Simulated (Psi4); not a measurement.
# C3H3 (propargyl radical): UDSD-PBEP86/def2-SVPD (density fitting for correlation)

Aim: the vertical ionisation energy of C3H3 (propargyl radical) at UDSD-PBEP86/def2-SVPD (density fitting for correlation), from 2 runs. 

The calculation is run with Psi4 1.11.

1 further run of the same task is left out (set aside as unsound or not needed).

**What is known from experiment.**

Propargyl radical, C₃H₃: measured properties of the free and matrix-isolated molecule

Propargyl, H₂C–C≡CH, is a planar, resonance-stabilized radical whose unpaired electron is shared between the CH₂ carbon and the terminal acetylenic carbon. Its nearly linear carbon chain makes it a near-prolate top with one large and two small, nearly equal rotational constants.

For the gas-phase ground vibrational state, a combined fit to laboratory and interstellar rotational lines gives B = 9523.6746 ± 0.0041 MHz and C = 9206.8776 ± 0.0041 MHz (3σ) [1]. Earlier high-resolution infrared work gave A = 9.60847 ± 0.00018 cm⁻¹ and (B+C)/2 = 0.312386 ± 0.000012 cm⁻¹ (1σ), as quoted in [2]; the latter agrees with the rotational fit within its uncertainty.

The rotational fit also shows hyperfine coupling at both ends of the chain. The Fermi contact constants are −54.20 ± 0.12 MHz for the two equivalent methylenic hydrogens and −36.322 ± 0.025 MHz for the acetylenic one [1]. The dipolar components are T_aa = 17.400 ± 0.026 and T_bb = −17.220 ± 0.038 MHz for the acetylenic hydrogen, and T_aa = −14.122 ± 0.020 MHz for the methylenic ones (all 3σ) [1].

The dipole moment is small: Stark spectra in superfluid helium droplets, fitted with a rotational temperature of 0.37 K, give −0.150 ± 0.005 D, the magnitude being measured and the sign taken from ab initio calculation [2]. The equal magnitude adopted from earlier work in [1] appears to be the same determination.

The acetylenic C–H stretch has its band origin at 3322.292 ± 0.010 cm⁻¹ in the gas phase, quoted from earlier work, and at 3322.15 ± 0.01 cm⁻¹ in helium droplets [2]. In an argon matrix at 4 K, a band at 3309 cm⁻¹ is assigned to propargyl formed by pyrolysis of 2-cyclopentenone [4]; its lower position is probably a matrix shift. Earlier rare-gas matrix work also identified bands at 484 and 686 cm⁻¹ [2]. A harmonic calculation should place the C–H stretch roughly 130 cm⁻¹ above the observed fundamental.

The adiabatic ionization energy is 8.70 eV, from a strong band in the mass-selected threshold photoelectron spectrum of pyrolysis products, assigned with the help of a Franck–Condon simulation [3].

Sources

[1] "Detection of the propargyl radical at lambda 3 mm" (2021, arXiv:2112.05370)
[2] "Free Radicals in Superfluid Liquid Helium Nanodroplets: A Pyrolysis Source for the Production of Propargyl Radical" (2006, arXiv:physics/0608086)
[3] "Decomposition of Picolyl Radicals at High Temperature: A Mass Selective Threshold Photoelectron Spectroscopy Study" (2019, doi:10.1002/chem.201903937)
[4] "Thermal Decomposition of 2-Cyclopentenone" (2024, doi:10.1021/acs.jpca.4c05532)

This is context; the session makes no direct comparison.

### Step 1. The system as given

C3H3 has 6 atoms, charge 0, and is taken as a doublet. As SMILES, `[CH]=C=C`. The coordinates come from a PBE0-D4/def2-TZVP relaxation.

Bond lengths: C1–C2 1.221 Å, C2–C3 1.363 Å, C1–H4 1.064 Å, C3–H5 1.083 Å, C3–H6 1.083 Å. Angles: C1–C2–C3 180.0°, C2–C1–H4 180.0°, C2–C3–H5 120.7°, C2–C3–H6 120.7°, H5–C3–H6 118.5°.

### Step 2. The energy at UDSD-PBEP86/def2-SVPD (density fitting for correlation)

The input, input.json:

```json
{
  "schema_name": "qcschema_input",
  "schema_version": 1,
  "molecule": {
    "schema_name": "qcschema_molecule",
    "schema_version": 2,
    "symbols": ["C", "C", "C", "H", "H", "H"],
    "geometry": [-2.45167398, -0.7030726, -1.24848536, -0.45982706, -0.13190288, -0.23438273, 1.76439949, 0.50610645, 0.89826242, -4.18770868, -1.20131779, -2.13174335, 3.52443371, 0.44291401, -0.14322234, 1.81037652, 1.08725393, 2.85955247],
    "molecular_charge": 0,
    "molecular_multiplicity": 2,
    "fix_symmetry": "c1",
    "fix_com": true,
    "fix_orientation": true
  },
  "driver": "energy",
  "model": {
    "method": "dsd-pbep86",
    "basis": "def2-SVPD"
  },
  "keywords": {
    "reference": "uks",
    "puream": true,
    "e_convergence": 1e-09,
    "d_convergence": 1e-08,
    "scf_type": "pk",
    "dft_radial_points": 99,
    "dft_spherical_points": 590,
    "num_frozen_docc": 3,
    "maxiter": 100
  }
}
```

Launch:

```
$ psi4 --qcschema input.json -n 1 --memory 1600MB
```

stdout:

```text
Psi4 1.11 release

   => Loading Basis Set <=

    Name: DEF2-SVPD
    Role: ORBITAL
    Keyword: BASIS

         ---------------------------------------------------------
                                   SCF
                              UKS Reference
                        1 Threads,   1525 MiB Core
         ---------------------------------------------------------

  ==> Geometry <==

    Molecular point group: c1
    Full point group: C1

    Geometry (in Bohr), charge = 0, multiplicity = 2:

       Center              X                  Y                   Z               Mass
    ------------   -----------------  -----------------  -----------------  -----------------
         C           -2.451673980000    -0.703072600000    -1.248485360000    12.000000000000
         C           -0.459827060000    -0.131902880000    -0.234382730000    12.000000000000
         C            1.764399490000     0.506106450000     0.898262420000    12.000000000000
         H           -4.187708680000    -1.201317790000    -2.131743350000     1.007825032230
         H            3.524433710000     0.442914010000    -0.143222340000     1.007825032230
         H            1.810376520000     1.087253930000     2.859552470000     1.007825032230

  Running in c1 symmetry.

  Rotational constants: A =      9.65774  B =      0.31154  C =      0.30181 [cm^-1]
  Rotational constants: A = 289531.76507  B =   9339.78953  C =   9047.91948 [MHz]
  Nuclear repulsion =   53.510885506532446

  Charge       = 0
  Multiplicity = 2
  Electrons    = 21
  Nalpha       = 11
  Nbeta        = 10

  ==> Algorithm <==

  SCF Algorithm Type is PK.
  DIIS enabled.
  MOM disabled.
  Fractional occupation disabled.
  Guess Type is SAD.
  Energy threshold   = 1.00e-09
  Density threshold  = 1.00e-08
  Integral threshold = 1.00e-12

  ==> Primary Basis <==

  Basis Set: DEF2-SVPD
    Blend: DEF2-SVPD
    Number of shells: 36
    Number of basis functions: 84
    Number of Cartesian functions: 90
    Spherical Harmonics?: true
    Max angular momentum: 2

  ==> DFT Potential <==

   => LibXC <=

    Version 7.1.2

   => Composite Functional: DSD-PBEP86 <=

    DSD-PBEP86 SCS Double Hybrid XC Functional (not dispersion corrected)

    Deriv               =              1
    GGA                 =           TRUE
    Meta                =          FALSE

    Exchange Hybrid     =           TRUE
    MP2 Hybrid          =           TRUE

   => Exchange Functionals <=

    0.2800     XC_GGA_X_PBE

   => Exact (HF) Exchange <=

    0.7200               HF

   => Correlation Functionals <=

    0.4400     XC_GGA_C_P86

   => MP2 Correlation <=

    MP2 SCS Hybrid      =           TRUE
    MP2 OS Alpha        =       0.510000
    MP2 SS Alpha        =       0.360000

   => LibXC Density Thresholds  <==

    XC_GGA_C_P86:  1.00E-15
    XC_GGA_X_PBE:  1.00E-15

   => Molecular Quadrature <=

    Radial Scheme          =       TREUTLER
    Pruning Scheme         =           NONE
    Nuclear Scheme         =       TREUTLER

    Blocking Scheme        =         OCTREE
    BS radius alpha        =              1
    Pruning alpha          =              1
    Radial Points          =             99
    Spherical Points       =            590
    Total Points           =         336866
    Total Blocks           =           2475
    Max Points             =            256
    Max Functions          =             84
    Weights Tolerance      =       1.00E-15

  ==> Integral Setup <==

  Using in-core PK algorithm.
   Calculation information:
      Number of atoms:                   6
      Number of AO shells:              36
      Number of primitives:             60
      Number of atomic orbitals:        90
      Number of basis functions:        84

      Integral cutoff                 1.00e-12
      Number of threads:                 1

  Performing in-core PK
  Using 12748470 doubles for integral storage.
  We computed 219962 shell quartets total.
  Whereas there are 222111 unique shell quartets.

  ==> DiskJK: Disk-Based J/K Matrices <==

    J tasked:                  Yes
    K tasked:                  Yes
    wK tasked:                  No
    Memory [MiB]:              380
    Schwarz Cutoff:          1E-12

  Cached 100.0% of DFT collocation blocks in 0.746 [GiB].

  Minimum eigenvalue in the overlap matrix is 4.4197953211E-05.
  Reciprocal condition number of the overlap matrix is 5.8087519864E-06.
    Using symmetric orthogonalization.

  ==> Pre-Iterations <==

  SCF Guess: Superposition of Atomic Densities via on-the-fly atomic UHF (no occupation information).

   -------------------------
    Irrep   Nso     Nmo
   -------------------------
     A         84      84
   -------------------------
    Total      84      84
   -------------------------

  ==> Iterations <==

                        Total Energy        Delta E     RMS |[F,P]|

   @UKS iter SAD:  -114.63613389853595   -1.14636e+02   0.00000e+00
   @UKS iter   1:  -115.38085634006704   -7.44722e-01   3.93928e-03 DIIS/ADIIS
   @UKS iter   2:  -115.43780884683959   -5.69525e-02   2.05729e-03 DIIS/ADIIS
   @UKS iter   3:  -115.45542542796565   -1.76166e-02   5.34423e-04 DIIS/ADIIS
   @UKS iter   4:  -115.45717134720763   -1.74592e-03   3.18479e-04 DIIS/ADIIS
   @UKS iter   5:  -115.45819959387954   -1.02825e-03   1.45209e-04 DIIS/ADIIS
   @UKS iter   6:  -115.45857240524840   -3.72811e-04   9.10261e-05 DIIS
   @UKS iter   7:  -115.45876914014241   -1.96735e-04   5.09576e-05 DIIS
   @UKS iter   8:  -115.45887397072323   -1.04831e-04   3.21719e-05 DIIS
   @UKS iter   9:  -115.45894005270419   -6.60820e-05   8.22269e-06 DIIS
   @UKS iter  10:  -115.45894291353255   -2.86083e-06   2.67097e-06 DIIS
   @UKS iter  11:  -115.45894309526049   -1.81728e-07   1.02822e-06 DIIS
   @UKS iter  12:  -115.45894312165571   -2.63952e-08   4.22716e-07 DIIS
   @UKS iter  13:  -115.45894312719420   -5.53850e-09   1.63151e-07 DIIS
   @UKS iter  14:  -115.45894312793833   -7.44123e-10   5.46680e-08 DIIS
   @UKS iter  15:  -115.45894312799003   -5.16991e-11   1.76419e-08 DIIS
   @UKS iter  16:  -115.45894312799449   -4.46221e-12   4.14011e-09 DIIS
  Energy and wave function converged.

  ==> Post-Iterations <==

   Electrons on quadrature grid:
      Nalpha   =   11.0000000176 ; deviation = 1.764e-08
      Nbeta    =   10.0000000111 ; deviation = 1.106e-08
      Ntotal   =   21.0000000287 ; deviation = 2.870e-08

   @Spin Contamination Metric:   9.902643888E-02
   @S^2 Expected:                7.500000000E-01
   @S^2 Observed:                8.490264389E-01
   @S   Expected:                5.000000000E-01
   @S   Observed:                5.000000000E-01

    Orbital Energies [Eh]
    ---------------------

    Alpha Occupied:

       1A    -10.897787     2A    -10.883104     3A    -10.874795
       4A     -0.972500     5A     -0.878643     6A     -0.667786
       7A     -0.598106     8A     -0.566120     9A     -0.448870
      10A     -0.366352    11A     -0.311296

    Alpha Virtual:

      12A      0.072932    13A      0.100234    14A      0.114995
      15A      0.132942    16A      0.159915    17A      0.194089
      18A      0.202283    19A      0.229060    20A      0.250026
      21A      0.250819    22A      0.253040    23A      0.270250
      24A      0.315493    25A      0.324908    26A      0.332836
      27A      0.344448    28A      0.370603    29A      0.379130
      30A      0.406174    31A      0.411929    32A      0.415962
      33A      0.454474    34A      0.460767    35A      0.469988
      36A      0.483494    37A      0.484396    38A      0.495638
      39A      0.556677    40A      0.570261    41A      0.578635
      42A      0.605921    43A      0.618045    44A      0.623278
      45A      0.715716    46A      0.847678    47A      0.995727
      48A      1.027693    49A      1.034222    50A      1.065862
      51A      1.090475    52A      1.157986    53A      1.174540
      54A      1.176465    55A      1.190432    56A      1.253883
      57A      1.308403    58A      1.310602    59A      1.428337
      60A      1.603063    61A      1.610097    62A      1.655485
      63A      1.706500    64A      1.723885    65A      1.850959
      66A      1.856873    67A      1.879140    68A      1.990197
      69A      2.004323    70A      2.062965    71A      2.174478
      72A      2.206251    73A      2.345181    74A      2.375157
      75A      2.392929    76A      2.430901    77A      2.487048
      78A      2.719483    79A      2.927893    80A      3.149416
      81A      3.210380    82A      3.409052    83A      3.476007
      84A      4.163768

    Beta Occupied:

       1A    -10.886635     2A    -10.880010     3A    -10.867630
       4A     -0.957729     5A     -0.827861     6A     -0.655291
       7A     -0.590659     8A     -0.559936     9A     -0.391275
      10A     -0.358571

    Beta Virtual:

      11A      0.010611    12A      0.075845    13A      0.103353
      14A      0.114111    15A      0.134391    16A      0.174075
      17A      0.195942    18A      0.207186    19A      0.236424
      20A      0.256373    21A      0.256428    22A      0.284759
      23A      0.314809    24A      0.324014    25A      0.330622
      26A      0.340044    27A      0.341559    28A      0.374821
      29A      0.381958    30A      0.409012    31A      0.419315
      32A      0.424233    33A      0.457679    34A      0.468854
      35A      0.473698    36A      0.486009    37A      0.486804
      38A      0.500488    39A      0.555452    40A      0.581397
      41A      0.593074    42A      0.609276    43A      0.619390
      44A      0.633347    45A      0.722236    46A      0.897869
      47A      1.001903    48A      1.032303    49A      1.078455
      50A      1.079445    51A      1.096722    52A      1.166713
      53A      1.177777    54A      1.183306    55A      1.187885
      56A      1.259488    57A      1.310265    58A      1.318692
      59A      1.436044    60A      1.627305    61A      1.630459
      62A      1.657106    63A      1.724401    64A      1.728613
      65A      1.862202    66A      1.867662    67A      1.877753
      68A      1.989893    69A      2.030997    70A      2.069175
      71A      2.188794    72A      2.211202    73A      2.377324
      74A      2.397302    75A      2.410395    76A      2.435291
      77A      2.521528    78A      2.726966    79A      2.931896
      80A      3.165676    81A      3.219656    82A      3.411811
      83A      3.480712    84A      4.168741

    Final Occupation by Irrep:
              A
    DOCC [    10 ]
    SOCC [     1 ]
    NA   [    11 ]
    NB   [    10 ]

  @UKS Final Energy:  -115.45894312799449

   => Energetics <=

    Nuclear Repulsion Energy =             53.5108855065324462
    One-Electron Energy =                -259.9770393091596929
    Two-Electron Energy =                  95.9251698932434351
    DFT Exchange-Correlation Energy =      -4.9179592186106715
    Empirical Dispersion Energy =           0.0000000000000000
    VV10 Nonlocal Energy =                  0.0000000000000000
    Total Energy =                       -115.4589431279944876

  UHF NO Occupations:
  HONO-2 :    9  A 1.9905907
  HONO-1 :   10  A 1.9634216
  HONO-0 :   11  A 1.0000000
  LUNO+0 :   12  A 0.0365784
  LUNO+1 :   13  A 0.0094093
  LUNO+2 :   14  A 0.0018424
  LUNO+3 :   15  A 0.0012625

Computation Completed

Properties will be evaluated at   0.000000,   0.000000,   0.000000 [a0]

Properties computed using the SCF density matrix

 Multipole Moments:

 ------------------------------------------------------------------------------------
     Multipole            Electronic (a.u.)      Nuclear  (a.u.)        Total (a.u.)
 ------------------------------------------------------------------------------------

 L = 1.  Multiply by 2.5417464519 to convert [e a0] to [Debye]
 Dipole X            :          5.7888540           -5.7355077            0.0533462
 Dipole Y            :          1.6595923           -1.6443640            0.0152283
 Dipole Z            :          2.9503921           -2.9230472            0.0273449
 Magnitude           :                                                    0.0618503

 ------------------------------------------------------------------------------------

	total time  =         14 seconds =       0.23 minutes

   => Loading Basis Set <=

    Name: (DEF2-SVPD AUX)
    Role: RIFIT
    Keyword: DF_BASIS_MP2

	 --------------------------------------------------------
	                          DF-MP2
	      2nd-Order Density-Fitted Moller-Plesset Theory
	              UMP2 Wavefunction,   1 Threads

	 --------------------------------------------------------

	 --------------------------------------------------------
	                 NBF =    84, NAUX =   261
	 --------------------------------------------------------
	   CLASS    FOCC     OCC    AOCC    AVIR     VIR    FVIR
	   ALPHA       3      11       8      73      73       0
	    BETA       3      10       7      74      74       0
	 --------------------------------------------------------

	-----------------------------------------------------------
	 ==================> DF-MP2 Energies <====================
	-----------------------------------------------------------
	 Reference Energy          =    -115.4589431279944876 [Eh]
	 Singles Energy            =      -0.0000000000000000 [Eh]
	 Same-Spin Energy          =      -0.1051517405065588 [Eh]
	 Opposite-Spin Energy      =      -0.3148084675814461 [Eh]
	 Correlation Energy        =      -0.4199602080880049 [Eh]
	 Total Energy              =    -115.8789033360824874 [Eh]
	-----------------------------------------------------------
	 ================> DF-SCS-MP2 Energies <==================
	-----------------------------------------------------------
	 SCS Same-Spin Scale       =       0.3600000000000000 [-]
	 SCS Opposite-Spin Scale   =       0.5100000000000000 [-]
	 SCS Same-Spin Energy      =      -0.0378546265823612 [Eh]
	 SCS Opposite-Spin Energy  =      -0.1605523184665375 [Eh]
	 SCS Correlation Energy    =      -0.4128207412665883 [Eh]
	 SCS Total Energy          =    -115.8717638692610734 [Eh]
	-----------------------------------------------------------

    DSD-PBEP86 Energy Summary
    -------------------------
    DFT Reference Energy                  =  -115.4589431279944876
    Scaled MP2 Correlation                =    -0.1984069450488987
    @Final double-hybrid DFT total energy =  -115.6573500730433892

	total time  =          0 seconds =       0.00 minutes

    Psi4 run time: 0:00:14.62
```

The result, in JSON:

```text
{
 "driver": "energy",
 "model": {
  "method": "dsd-pbep86",
  "basis": "def2-SVPD"
 },
 "success": true,
 "return_result": -115.65735007304339,
 "properties": {
  "calcinfo_nbasis": 84,
  "calcinfo_nmo": 84,
  "calcinfo_nalpha": 11,
  "calcinfo_nbeta": 10,
  "calcinfo_natom": 6,
  "nuclear_repulsion_energy": 53.510885506532446,
  "return_energy": -115.65735007304339,
  "scf_one_electron_energy": -259.9770393091597,
  "scf_two_electron_energy": 95.92516989324344,
  "scf_xc_energy": -4.9179592186106715,
  "scf_dipole_moment": [0.053346238800386914, 0.015228252386758845, 0.027344905928786023],
  "scf_total_energy": -115.45894312799449,
  "scf_iterations": 16
 }
}
```

It took 16 s on 1 thread of Intel Xeon 6975P-C (Granite Rapids), shared host; peak memory 1.1 GiB.

(Part 1 of 2 ends here.)
